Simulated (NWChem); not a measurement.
# C3H6O (propylene oxide) at M06-2X/def2-SVP

Aim: the vertical ionisation energy of C3H6O (propylene oxide) at M06-2X/def2-SVP, from 2 runs. 

The results are computed with NWChem 7.3.0.

**What was measured.**

NIST CCCBDB quotes, for the gas: dipole moment 2.01 D.

The results are compared with them further down.

## (1) The structure to begin with

The species is C3H6O (10 atoms), meant as a singlet with charge 0. As SMILES, `CC1CO1`. Geometry: relaxed at PBE0-D4/def2-TZVP.

Bond lengths: C1–C2 1.495 Å, C2–C3 1.459 Å, C2–O4 1.420 Å, C3–O4 1.418 Å, C1–H5 1.091 Å, C1–H6 1.093 Å, C1–H7 1.093 Å, C2–H8 1.090 Å, C3–H9 1.088 Å, C3–H10 1.087 Å. Some angles: C1–C2–C3 122.2°, C1–C2–O4 116.7°, C3–C2–O4 59.0°, C2–C3–O4 59.1°, C2–O4–C3 61.9°, C1–C2–H8 115.7°, C3–C2–H8 117.1°, O4–C2–H8 113.3°, C2–C1–H5 110.5°, C2–C1–H6 110.6°.

## (2) A single-point energy at M06-2X/def2-SVP

File c3h6o.nw:

```
start c3h6o
memory stack 880 mb heap 220 mb global 1100 mb
charge 0
geometry units angstrom noautosym nocenter noautoz
C        0.210800       0.403200      -1.162600
C        0.448800      -0.233800       0.169000
C       -0.546800      -0.202400       1.234900
O       -0.330600      -1.380700       0.475800
H       -0.858600       0.462700      -1.372600
H        0.629100       1.412900      -1.185300
H        0.685000      -0.176600      -1.958300
H        1.492600      -0.328400       0.468200
H       -1.496300       0.297800       1.056000
H       -0.234000      -0.254600       2.274900
end
basis "ao basis" spherical bse
* library def2-SVP
end
dft
xc m06-2x
grid fine
convergence energy 1e-08
iterations 100
mulliken
noprint "final vectors analysis"
end
task dft
```

The run is started by

```console
$ nwchem c3h6o.nw > c3h6o.out
```

Standard output:

```text
[...]
          Wavefunction type:  closed shell.
          No. of atoms     :    10
          No. of electrons :    32
[...]
          Charge           :     0
          Spin multiplicity:     1
[...]
          AO basis - number of functions:    86
[...]
              XC Information
              --------------
                       M06-2X Method XC Functional
                     Hartree-Fock (Exact) Exchange  0.540
                        M06-2X Exchange Functional  1.000
                      M06-2X Correlation Potential  1.000
[...]
 d= 0,ls=0.0,diis     1   -192.8125144235 -3.18D+02  1.03D-02  4.25D-01     2.9
[...]
 d= 0,ls=0.0,diis     8   -192.8700962358 -7.33D-09  1.73D-06  4.86D-08    19.5
         Total DFT energy =     -192.870096235777
      One electron energy =     -508.845159202024
           Coulomb energy =      217.581613882715
    Exchange-Corr. energy =      -26.998042087545
 Nuclear repulsion energy =      125.391491171077
[...]
      Total Density - Mulliken Population Analysis
     ---------------------------------------------
    Atom       Charge   Shell Charges
 -----------   ------   -------------------------------------------------------
    1 C    6     5.99   1.99  0.88  0.11  2.13  0.86  0.03
    2 C    6     6.06   1.99  0.90  0.28  2.07  0.75  0.07
    3 C    6     5.88   1.99  0.89  0.17  2.07  0.69  0.06
    4 O    8     8.36   1.99  1.10  0.77  2.80  1.68  0.02
    5 H    1     0.96   0.74  0.20  0.02
    6 H    1     0.95   0.74  0.19  0.02
    7 H    1     0.94   0.74  0.18  0.02
    8 H    1     0.95   0.76  0.17  0.02
    9 H    1     0.95   0.75  0.18  0.02
   10 H    1     0.95   0.75  0.17  0.02
[...]
```

Run time: 20 s. Hardware: 1 thread of Intel Xeon Platinum 8488C (Sapphire Rapids), shared host; peak memory 0.11 GiB.

## (3) The doublet cation

File c3h6o.nw:

```
START c3h6o
TITLE "C3H6O M06-2X"
memory total 2200 mb
charge 1
GEOMETRY noautosym nocenter noautoz
  C      0.210800     0.403200    -1.162600
  C      0.448800    -0.233800     0.169000
  C     -0.546800    -0.202400     1.234900
  O     -0.330600    -1.380700     0.475800
  H     -0.858600     0.462700    -1.372600
  H      0.629100     1.412900    -1.185300
  H      0.685000    -0.176600    -1.958300
  H      1.492600    -0.328400     0.468200
  H     -1.496300     0.297800     1.056000
  H     -0.234000    -0.254600     2.274900
END
BASIS spherical bse
  * library def2-SVP
END
DFT
  xc m06-2x
  mult 2
  grid fine
  convergence energy 1e-08
  maxiter 100
  mulliken
  print low
END
TASK dft energy
```

The run is started by

```console
$ nwchem c3h6o.nw > c3h6o.out
```

Standard output:

```text
[...]
 d= 0,ls=0.0,diis     1   -192.3326200028 -3.18D+02  8.10D-03  2.67D-01     3.5
[...]
 d= 0,ls=0.0,diis    21   -192.4886614285 -4.67D-09  1.96D-07  9.81D-10    63.4
[...]
         Total DFT energy =     -192.488661428496
      One electron energy =     -499.728075238161
           Coulomb energy =      208.473084474058
    Exchange-Corr. energy =      -26.625161835470
 Nuclear repulsion energy =      125.391491171077
[...]
      Total Density - Mulliken Population Analysis
     ---------------------------------------------
    Atom       Charge   Shell Charges
 -----------   ------   -------------------------------------------------------
    1 C    6     6.00   1.99  0.88  0.15  2.14  0.82  0.02
    2 C    6     6.12   1.99  0.94  0.31  2.06  0.76  0.07
    3 C    6     5.88   1.99  0.92  0.21  2.07  0.63  0.06
    4 O    8     7.94   1.99  1.17  0.72  2.69  1.34  0.02
    5 H    1     0.91   0.73  0.15  0.02
    6 H    1     0.85   0.71  0.11  0.02
    7 H    1     0.87   0.72  0.12  0.02
    8 H    1     0.81   0.71  0.08  0.02
    9 H    1     0.82   0.71  0.09  0.02
   10 H    1     0.81   0.71  0.08  0.02
[...]
      <S2> =      0.7542 (Exact =     0.7500)
[...]
```

Wall time 64 s (1 thread of Intel Xeon Platinum 8488C (Sapphire Rapids), shared host); peak memory 0.11 GiB.

## (4) Summary of results

At M06-2X/def2-SVP:

| quantity | value |
| --- | --- |
| singlet C3H6O: total energy | -192.87010 Eh |
| singlet C3H6O: dipole moment | 2.04 D |
| doublet cation: total energy | -192.48866 Eh |
| doublet cation: ⟨S²⟩ | 0.754 |
| vertical ionisation energy (to the doublet cation) | 10.379 eV |

What this shows: Removing an electron at fixed nuclei costs 10.38 eV (1001 kJ/mol). Mulliken charges (singlet C3H6O) run from -0.36 on O4 to +0.12 on C3. At M06-2X/def2-SVP: Experiment gives 2.01 D for the dipole moment (NIST CCCBDB), so the computed value is 0.03 D (1.3 %) too high. Mulliken charges (doublet cation) run from -0.12 on C2 to +0.19 on H8.
